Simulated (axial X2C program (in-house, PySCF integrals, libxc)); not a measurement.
# Li₂: bond curves with and without spin–orbit coupling

Aim: find the lowest determinant of Li₂, scan the bond at several levels and fit the constants, once spin-free and once with spin–orbit coupling.

The runs use an in-house X2C program for linear molecules on PySCF integrals; all-electron X2C, Li dyall-cv3z.

All values are calculated.

**The experiment to reproduce.**

From Huber and Herzberg, Constants of Diatomic Molecules, 1979, for the gas: bond length Re 2.6729 Å; harmonic wavenumber ωe 351.43 cm⁻¹.

The results are compared with them further down.

## 1. Set-up

The input, task.json:

```json
{
 "zs": [
  3,
  3
 ],
 "q": 0,
 "bas": [
  "dyall-cv3z",
  "dyall-cv3z"
 ],
 "levels": [
  "PBE0",
  "HF",
  "PBE50"
 ],
 "cc": true,
 "r0": 2.66,
 "thr": -2.0,
 "nmax": 90,
 "npts": 10,
 "nst": 2,
 "ntry": 6
}
```

Keys: zs atomic numbers; q charge; bas basis sets; levels methods (HF also brings MP2); cc coupled cluster on or off; r0 starting distance in Å; thr threshold in hartree for freezing inner shells (an s shell follows its p shell); nmax most natural virtual spinors; npts points asked for on the curve; nst determinants followed; ntry starts of the search.

Command:

```bash
$ python so2c.py task.json out
```

Spin-free means the one-electron spin-free X2C Hamiltonian; two-component (2c) means X2C with spin–orbit coupling and atomic mean-field two-electron Coulomb and Gaunt terms. Basis: Li dyall-cv3z contracted to [7s8p2d]; Gaussian nuclei, density fitting. Masses: Li 7.016 u.

Notation: σ, π±, δ± give the projection m of an orbital's angular momentum (0, ±1, ±2), α and β its spin, Λ and M_S the sums; ω is the projection of a spinor's total angular momentum and Ω the sum. Logs are in hartree.

The results follow Hamiltonian by Hamiltonian and level by level.

## 2. State search with PBE0

PBE0 moves the distance from 2.660 Å to 2.727 Å and compares determinants there.

Spin-free determinants:

| ΔE (eV) | state | open shells |
| --- | --- | --- |
| 0.00 | M_S = 0, Λ = 0 | closed shell |
| 0.97 | M_S = 1, Λ = 0 | beyond closed shells: 2 × σα |
| 1.28 | M_S = 1, Λ = 1 | beyond closed shells: σα, π+α |
| 1.83 | M_S = 0, Λ = 1 | beyond closed shells: σα, π+β |
| 3.64 | M_S = 1, Λ = 0 | beyond closed shells: π+α, π-α |

Two-component determinants:

```json
{"ΔE (eV)": "0.00", "state": "Ω = 0", "open shells": "closed shell"}
{"ΔE (eV)": "0.97", "state": "Ω = 1", "open shells": "excess of +ω over −ω: 2 × ω = 1/2"}
{"ΔE (eV)": "1.28", "state": "Ω = 2", "open shells": "excess of +ω over −ω: ω = 1/2, ω = 3/2"}
{"ΔE (eV)": "1.83", "state": "Ω = 1", "open shells": "excess of +ω over −ω: ω = -1/2, ω = 3/2"}
```

## 3. PBE0, spin-free

State followed: M_S = 0, Λ = 0 (closed shell). The scan is laid around 2.727 Å, a first estimate of the minimum, and this SCF restarts from the orbitals of the search.

Output at 2.727 Å:

```text
spin-free X2C-1e  PBE0
basis functions 82  fitting functions 372  grid points 4370
iter        total energy     max residual
   1        -14.966432085     3.85e-06
   2        -14.966432085     7.21e-07
converged
one-electron -23.07712427  Coulomb 10.00971271  exact exchange -0.88744561  xc functional -2.75803436  nuclear repulsion 1.74645944
```

Along the bond, energies from the lowest point:

| R (Å) | E (eV) | HOMO (eV) | LUMO (eV) | iterations |
| --- | --- | --- | --- | --- |
| 2.373 | 0.1220 | -3.89 | -1.21 | 7 |
| 2.482 | 0.0542 | -3.85 | -1.24 | 7 |
| 2.563 | 0.0228 | -3.83 | -1.27 | 7 |
| 2.645 | 0.0054 | -3.80 | -1.30 | 7 |
| 2.727 | 0.0000 | -3.78 | -1.34 | 2 |
| 2.822 | 0.0063 | -3.75 | -1.38 | 7 |
| 2.918 | 0.0237 | -3.72 | -1.42 | 7 |
| 3.041 | 0.0593 | -3.69 | -1.47 | 7 |
| 3.191 | 0.1177 | -3.66 | -1.54 | 7 |
| 3.409 | 0.2220 | -3.61 | -1.63 | 7 |

Outer orbitals at the reference distance:

```
symmetry  occupied  ε (eV)    atomic character
      σα       yes   -3.78  87% Li s, 13% Li p
      σα        no   -1.34  69% Li p, 30% Li s
     π-α        no   -0.79            99% Li p
     π+α        no   -0.79            99% Li p
      σα        no   -0.38  75% Li p, 24% Li s
```

PBE0 fields in the half plane through the axis: z from -2.4 to 5.1 Å across, distance from the axis 0.15 to 2.25 Å upwards; Li lies at z = 0 and Li at z = 2.727 Å; the ELF is damped to zero where the density is low.

log10 density (e/bohr³). Ten even steps from '0' (-4.21 ) to '9' (0.42 ):
```
00011122222222222222111000
00111222333333333322211100
01112223333333333332221110
01122233334444443333222110
11122333344444444333322211
11222334444444444443322211
11222346765444456764322211
11222358985455457985322211
```

ELF. Ten even steps from '0' (0.00 ) to '9' (1.00 ):
```
00001367899999999876310000
00014689999999999998741000
00137899999999999999874100
00268887899999999878886300
01477300017999982000377410
02573000000899810000027520
03650008950399403990005630
03640079990199109998003630
```

Re = 2.728 Å, ωe = 341 cm⁻¹, ωexe = 2.25 cm⁻¹, Be = 0.6458 cm⁻¹, De = 0.834 eV.

## 4. HF, spin-free

The SCF at the reference distance of 2.727 Å:

```text
spin-free X2C-1e  HF
basis functions 82  fitting functions 372  grid points 4370
iter        total energy     max residual
   1        -14.870734545     3.04e-02
   2        -14.873035625     2.95e-03
   3        -14.873126149     4.85e-04
   4        -14.873134226     1.18e-04
   5        -14.873135183     2.99e-05
   6        -14.873135201     2.66e-06
   7        -14.873135202     4.31e-07
converged
one-electron -23.06069497  Coulomb 10.00480390  exact exchange -3.56370357  xc functional 0.00000000  nuclear repulsion 1.74645944
```

Re = 2.784 Å, ωe = 337 cm⁻¹, ωexe = 1.87 cm⁻¹, Be = 0.6199 cm⁻¹, De = 0.174 eV.

## 5. PBE50, spin-free

The SCF at the reference distance of 2.727 Å:

```text
spin-free X2C-1e  PBE50
basis functions 82  fitting functions 372  grid points 4370
iter        total energy     max residual
   1        -14.975824855     1.28e-02
   2        -14.976237058     8.87e-04
   3        -14.976243359     1.18e-04
   4        -14.976243817     4.15e-05
   5        -14.976243885     3.58e-06
   6        -14.976243886     4.79e-07
converged
one-electron -23.08536175  Coulomb 10.02527179  exact exchange -1.77925978  xc functional -1.88335358  nuclear repulsion 1.74645944
```

Re = 2.731 Å, ωe = 347 cm⁻¹, ωexe = 2.08 cm⁻¹, Be = 0.6441 cm⁻¹, De = 0.808 eV.

## 6. Correlated methods, spin-free

Correlated methods: 2 electrons correlated (frozen shells, counted by type: Li 1 s), 146 virtual spinors in MP2, 44 natural virtuals in coupled cluster.

Output of the correlated part at 2.727 Å:

```text
correlated 2  virtual 146  natural virtual 44  E(MP2) -0.020110055  MP2 remainder -0.000170685
iter   CCSD correlation   residual
   1     -0.025683478   1.38e-01
   2     -0.030717749   7.34e-02
   3     -0.030994535   1.47e-02
   4     -0.031144630   5.13e-03
   5     -0.031090941   1.35e-03
   6     -0.031104082   4.77e-04
   7     -0.031103763   1.77e-04
   8     -0.031102890   5.10e-05
   9     -0.031102832   1.46e-05
  10     -0.031102888   3.74e-06
  11     -0.031102869   1.38e-06
(T) 0.0  T1 0.0214  D1 0.0214  max T2 0.152
```

T1 in the output is the amplitude norm over the root of the electron number; divide by √2 for the Lee–Taylor value.

MP2: Re = 2.754 Å, ωe = 340 cm⁻¹, Be = 0.6334 cm⁻¹, De = 0.719 eV.

CCSD: Re = 2.706 Å, ωe = 345 cm⁻¹, ωexe = 2.49 cm⁻¹, Be = 0.6563 cm⁻¹, De = 1.02 eV. T1 at Re = 0.015 (Lee–Taylor, the printed value over √2).

CCSD(T): Re = 2.706 Å, ωe = 345 cm⁻¹, ωexe = 2.49 cm⁻¹, Be = 0.6563 cm⁻¹, De = 1.02 eV. T1 at Re = 0.015 (Lee–Taylor, the printed value over √2).

## 7. A higher determinant, spin-free

State: M_S = 1, Λ = 0 (beyond closed shells: 2 × σα).

Output at the reference distance:

```text
spin-free X2C-1e  PBE0
basis functions 82  fitting functions 372  grid points 4370
iter        total energy     max residual
   1        -14.930805387     2.01e-05
   2        -14.930805400     6.51e-06
   3        -14.930805402     1.47e-06
   4        -14.930805402     2.63e-07
converged
one-electron -22.88046640  Coulomb 9.85289113  exact exchange -0.89219389  xc functional -2.75749569  nuclear repulsion 1.74645944
```

| R (Å) | E above the lowest PBE0 point (eV) |
| --- | --- |
| 2.373 | 1.291 |
| 2.482 | 1.164 |
| 2.563 | 1.087 |
| 2.645 | 1.023 |
| 2.727 | 0.969 |
| 2.822 | 0.919 |
| 2.918 | 0.879 |
| 3.041 | 0.841 |
| 3.191 | 0.809 |

No constants are quoted: the lowest point is the long end of the scan.

## 8. The spin-free curves together

Energy (eV) of the followed determinant, spin-free, from each level's lowest point:

| R (Å) | PBE0 | HF | MP2 | CCSD | CCSD(T) | PBE50 |
| --- | --- | --- | --- | --- | --- | --- |
| 2.373 | 0.122 | 0.163 | 0.141 | n/a | n/a | 0.128 |
| 2.482 | 0.054 | 0.081 | 0.066 | 0.045 | 0.045 | 0.057 |
| 2.563 | 0.023 | 0.040 | 0.030 | 0.017 | 0.017 | 0.025 |
| 2.645 | 0.005 | 0.015 | 0.009 | 0.003 | 0.003 | 0.006 |
| 2.727 | 0.000 | 0.001 | 0.000 | 0.000 | 0.000 | 0.000 |
| 2.822 | 0.006 | 0.000 | 0.003 | 0.009 | 0.009 | 0.006 |
| 2.918 | 0.024 | 0.011 | 0.017 | 0.029 | 0.029 | 0.024 |
| 3.041 | 0.059 | 0.040 | 0.050 | 0.068 | 0.068 | 0.060 |
| 3.191 | 0.118 | 0.093 | 0.106 | n/a | n/a | 0.121 |
| 3.409 | 0.222 | 0.194 | 0.209 | n/a | n/a | 0.231 |

## 9. PBE0, 2c

State followed: Ω = 0 (closed shell). The scan is laid around 2.727 Å, a first estimate of the minimum, and this SCF restarts from the orbitals of the search.

The SCF at the reference distance of 2.727 Å:

```text
two-component X2C + atomic mean field  PBE0
basis functions 82  fitting functions 372  grid points 4370
iter        total energy     max residual
   1        -14.966167664     1.06e-05
   2        -14.966167665     1.54e-06
converged
one-electron -23.07649423  Coulomb 10.00952213  exact exchange -0.88742371  xc functional -2.75796921  nuclear repulsion 1.74645944  atomic mean-field constant -0.00026209
```

Along the bond, energies from the lowest point:

| R (Å) | E (eV) | HOMO (eV) | LUMO (eV) | iterations |
| --- | --- | --- | --- | --- |
| 2.373 | 0.1221 | -3.89 | -1.21 | 7 |
| 2.482 | 0.0542 | -3.85 | -1.24 | 7 |
| 2.563 | 0.0228 | -3.83 | -1.27 | 7 |
| 2.645 | 0.0054 | -3.80 | -1.30 | 7 |
| 2.727 | 0.0000 | -3.78 | -1.34 | 2 |
| 2.822 | 0.0063 | -3.75 | -1.38 | 7 |
| 2.918 | 0.0237 | -3.72 | -1.42 | 7 |
| 3.041 | 0.0592 | -3.69 | -1.47 | 7 |
| 3.191 | 0.1176 | -3.66 | -1.54 | 7 |
| 3.409 | 0.2219 | -3.61 | -1.63 | 7 |

Outer spinors at the reference distance:

```json
{"ω": "1/2", "occupied": "yes", "ε (eV)": "-3.78", "atomic character": "87% Li s, 13% Li p", "λ mixture": "100% σ"}
{"ω": "1/2", "occupied": "no", "ε (eV)": "-1.34", "atomic character": "69% Li p, 30% Li s", "λ mixture": "100% σ"}
{"ω": "1/2", "occupied": "no", "ε (eV)": "-0.79", "atomic character": "99% Li p", "λ mixture": "100% π"}
{"ω": "3/2", "occupied": "no", "ε (eV)": "-0.79", "atomic character": "99% Li p", "λ mixture": "100% π"}
{"ω": "1/2", "occupied": "no", "ε (eV)": "-0.38", "atomic character": "75% Li p, 24% Li s", "λ mixture": "100% σ"}
```

PBE0 fields in the half plane through the axis: z from -2.4 to 5.1 Å across, distance from the axis 0.15 to 2.25 Å upwards; Li lies at z = 0 and Li at z = 2.727 Å; the ELF is damped to zero where the density is low.

log10 density (e/bohr³). Ten even steps from '0' (-4.21 ) to '9' (0.42 ):
```
00011122222222222222111000
00111222333333333322211100
01112223333333333332221110
01122233334444443333222110
11122333344444444333322211
11222334444444444443322211
11222346765444456764322211
11222358985455457985322211
```

ELF. Ten even steps from ' ' (0.00 ) to '@' (1.00 ):
```
        ..--**##%%@@@@@@@@@@@@@@@@%%##**--..        
      ..==**%%@@@@@@@@@@@@@@@@@@@@@@@@%%##==..      
    ..--##%%@@@@@@@@@@@@@@@@@@@@@@@@@@@@%%##==..    
    ::**%%%%%%##%%@@@@@@@@@@@@@@@@%%##%%%%%%**--    
  ..==####--      ..##@@@@@@@@%%::      --####==..  
  ::++##--            %%@@@@%%..          ::##++::  
  --**++      %%@@++  --@@@@==  --@@@@      ++**--  
  --**==    ##@@@@@@  ..@@@@..  @@@@@@%%    --**--  
```

Re = 2.728 Å, ωe = 341 cm⁻¹, ωexe = 2.25 cm⁻¹, Be = 0.6457 cm⁻¹, De = 0.834 eV.

## 10. HF, 2c

Output at 2.727 Å:

```text
two-component X2C + atomic mean field  HF
basis functions 82  fitting functions 372  grid points 4370
iter        total energy     max residual
   1        -14.870469588     3.04e-02
   2        -14.872770552     2.95e-03
   3        -14.872861071     4.85e-04
   4        -14.872869146     1.18e-04
   5        -14.872870102     2.99e-05
   6        -14.872870121     2.66e-06
   7        -14.872870121     4.31e-07
converged
one-electron -23.06005495  Coulomb 10.00459916  exact exchange -3.56361168  xc functional 0.00000000  nuclear repulsion 1.74645944  atomic mean-field constant -0.00026209
```

Re = 2.784 Å, ωe = 337 cm⁻¹, ωexe = 1.87 cm⁻¹, Be = 0.6198 cm⁻¹, De = 0.174 eV.

## 11. PBE50, 2c

The SCF at the reference distance of 2.727 Å:

```text
two-component X2C + atomic mean field  PBE50
basis functions 82  fitting functions 372  grid points 4370
iter        total energy     max residual
   1        -14.975560209     1.28e-02
   2        -14.975972345     8.87e-04
   3        -14.975978642     1.18e-04
   4        -14.975979099     4.14e-05
   5        -14.975979167     3.58e-06
   6        -14.975979168     4.79e-07
converged
one-electron -23.08472235  Coulomb 10.02506813  exact exchange -1.77921409  xc functional -1.88330822  nuclear repulsion 1.74645944  atomic mean-field constant -0.00026209
```

Re = 2.731 Å, ωe = 347 cm⁻¹, ωexe = 2.08 cm⁻¹, Be = 0.6441 cm⁻¹, De = 0.808 eV.

## 12. Correlated methods, 2c

Correlated methods: 2 electrons correlated (frozen shells, counted by type: Li 1 s), 146 virtual spinors in MP2, 44 natural virtuals in coupled cluster.

Output of the correlated part at 2.727 Å:

```text
correlated 2  virtual 146  natural virtual 44  E(MP2) -0.020110062  MP2 remainder -0.000170676
iter   CCSD correlation   residual
   1     -0.025683513   1.38e-01
   2     -0.030717865   7.34e-02
   3     -0.030994652   1.47e-02
   4     -0.031144755   5.13e-03
   5     -0.031091064   1.35e-03
   6     -0.031104205   4.77e-04
   7     -0.031103886   1.77e-04
   8     -0.031103014   5.10e-05
   9     -0.031102955   1.46e-05
  10     -0.031103011   3.74e-06
  11     -0.031102992   1.38e-06
(T) 0.0  T1 0.0214  D1 0.0214  max T2 0.152
```

MP2: Re = 2.755 Å, ωe = 340 cm⁻¹, Be = 0.6333 cm⁻¹, De = 0.719 eV.

CCSD: Re = 2.706 Å, ωe = 345 cm⁻¹, ωexe = 2.49 cm⁻¹, Be = 0.6563 cm⁻¹, De = 1.02 eV. T1 at Re = 0.015 (Lee–Taylor, the printed value over √2).

CCSD(T): Re = 2.706 Å, ωe = 345 cm⁻¹, ωexe = 2.49 cm⁻¹, Be = 0.6563 cm⁻¹, De = 1.02 eV. T1 at Re = 0.015 (Lee–Taylor, the printed value over √2).

## 13. A higher determinant, 2c

State: Ω = 1 (excess of +ω over −ω: 2 × ω = 1/2).

Output at the reference distance:

```text
two-component X2C + atomic mean field  PBE0
basis functions 82  fitting functions 372  grid points 4370
iter        total energy     max residual
   1        -14.930541253     1.24e-05
   2        -14.930541256     3.03e-06
   3        -14.930541256     1.19e-06
converged
one-electron -22.87982738  Coulomb 9.85268657  exact exchange -0.89217090  xc functional -2.75742690  nuclear repulsion 1.74645944  atomic mean-field constant -0.00026209
```

| R (Å) | E above the lowest PBE0 point (eV) |
| --- | --- |
| 2.373 | 1.291 |
| 2.482 | 1.164 |
| 2.563 | 1.087 |
| 2.645 | 1.023 |
| 2.727 | 0.969 |
| 2.822 | 0.919 |
| 2.918 | 0.879 |
| 3.041 | 0.841 |
| 3.191 | 0.809 |

No constants are quoted: the lowest point is the long end of the scan.

## 14. The 2c curves together

Energy (eV) of the followed determinant, 2c, from each level's lowest point:

| R (Å) | PBE0 | HF | MP2 | CCSD | CCSD(T) | PBE50 |
| --- | --- | --- | --- | --- | --- | --- |
| 2.373 | 0.122 | 0.163 | 0.141 | n/a | n/a | 0.128 |
| 2.482 | 0.054 | 0.081 | 0.066 | 0.045 | 0.045 | 0.057 |
| 2.563 | 0.023 | 0.040 | 0.030 | 0.017 | 0.017 | 0.025 |
| 2.645 | 0.005 | 0.015 | 0.009 | 0.003 | 0.003 | 0.006 |
| 2.727 | 0.000 | 0.001 | 0.000 | 0.000 | 0.000 | 0.000 |
| 2.822 | 0.006 | 0.000 | 0.003 | 0.009 | 0.009 | 0.006 |
| 2.918 | 0.024 | 0.011 | 0.017 | 0.029 | 0.029 | 0.024 |
| 3.041 | 0.059 | 0.040 | 0.050 | 0.068 | 0.068 | 0.060 |
| 3.191 | 0.118 | 0.093 | 0.106 | n/a | n/a | 0.121 |
| 3.409 | 0.222 | 0.194 | 0.209 | n/a | n/a | 0.231 |

Time for the job: 9.3 s (1 thread of AMD EPYC 7R43 (Zen 3), shared host).

## 15. Constants

Lowest determinant that the search found at its distance, spin-free: M_S = 0, Λ = 0 (closed shell).

Lowest determinant that the search found at its distance, 2c: Ω = 0 (closed shell).

```tsv
Hamiltonian	level	Re (Å)	ωe (cm⁻¹)	De (eV)
spin-free	PBE0	2.728	341	0.834
spin-free	HF	2.784	337	0.174
spin-free	MP2	2.754	340	0.719
spin-free	CCSD	2.706	345	1.02
spin-free	CCSD(T)	2.706	345	1.02
spin-free	PBE50	2.731	347	0.808
2c	PBE0	2.728	341	0.834
2c	HF	2.784	337	0.174
2c	MP2	2.755	340	0.719
2c	CCSD	2.706	345	1.02
2c	CCSD(T)	2.706	345	1.02
2c	PBE50	2.731	347	0.808
```

Measured (Huber and Herzberg, Constants of Diatomic Molecules, 1979): Re = 2.6729 Å, ωe = 351.43 cm⁻¹.

Differences from the measured constants (2c results):

| level | Re (mÅ) | ωe (%) |
| --- | --- | --- |
| PBE0 | +55 | -3.0 |
| HF | +112 | -4.0 |
| MP2 | +82 | -3.3 |
| CCSD | +33 | -1.9 |
| CCSD(T) | +33 | -1.9 |
| PBE50 | +59 | -1.4 |

Time per point (s) on 1 thread of AMD EPYC 7R43 (Zen 3), shared host (2c runs; CCSD comes with the CCSD(T) run); the times are rough: PBE0 0.071, HF 0.026, MP2 0.031, CCSD(T) 0.11, PBE50 0.073.

What this shows: Judged by the measured constants: best bond length CCSD and CCSD(T) (+33 mÅ), worst HF (+112 mÅ); best wavenumber PBE50 (-1.4 %), worst HF (-4.0 %). At CCSD(T), going from spin-free to two-component changes Re by 0 mÅ, ωe by 0.0 %, which is small (part of it comes from the scalar share of the two-electron terms). De moves by 0.00 eV; both De rest on single-determinant atoms, which can miss part of an open shell's spin–orbit lowering.

De refers to Li + Li, each in the lowest determinant found, which need not be this curve's own limit. Each curve is one determinant whose occupation by symmetry is held fixed; it was picked as the lowest of a PBE0 search that is not exhaustive. Closed shells are restricted here (equal orbitals for both partners), which fails at long range if the bond breaks into open shells. Dissociation energies refer to the lowest single-determinant-based atoms at the same level and basis. Coupled cluster ran in a truncated set of natural virtual spinors; the MP2 energy of the rest was added.
